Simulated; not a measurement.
Nb₃Sn (A15 (Cr3Si type)): measured values beside static-lattice DFT from the program (plane waves, PAW), each functional on its own relaxed cell.

Basis and source of the measured values:
- a, V: temperature not stated; as given in arXiv:2406.00817
- B₀: 0 K or low temperature; 4 K; as given in Z. W. Lu, Barry M. Klein, Physical Review Letters (1997), arXiv:cond-mat/9704251
- K_Hill, C44: room temperature; 300 K; as given in Z. W. Lu, Barry M. Klein, Physical Review Letters (1997), arXiv:cond-mat/9704251
- ΔH_f: room temperature; 298 K; as given in Amanda Wang, Ryan Kingsbury, Matthew McDermott et al., Scientific Reports (2021), doi:10.1038/s41598-021-94550-5

| quantity | measured | PBE | PBEsol |
|---|---|---|---|
| a (Å) | ___ | 5.319 | 5.258 |
| V (Å³/atom) | ___ | 18.81 | 18.17 |
| B₀ (GPa) | ___ | 162 | 176 |
| K_Hill (GPa) | ___ | – | 177 |
| C44 (GPa) | ___ | – | 33.7 |
| ΔH_f (eV/atom) | ___ | -0.17 | -0.21 |

Problem. What belongs in the gaps?

Solution. 
- a (Å), measured: 5.289
- V (Å³/atom), measured: 18.49
- B₀ (GPa), measured: 165
- K_Hill (GPa), measured: 160
- C44 (GPa), measured: 39.6
- ΔH_f (eV/atom), measured: -0.16

Where the basis is not the static lattice, differences also hold thermal and zero-point effects, which the calculations leave out.

All cells were relaxed under the symmetry of their starts (and spin orders); stability against distortions was not tested throughout. Rows with no word on spin ran without spin polarisation. Scalar-relativistic: spin–orbit coupling is off unless named, which matters more the heavier the elements.

Potentials: the earlier of the program's two PAW sets. The files were generated under PBE; for other functionals the program regenerates the frozen cores, and for LDA and PBEsol the local potential too.

The program is a plane-wave DFT code.

Formation energies count from the lowest solids of the elements computed at the same level, not from gases.
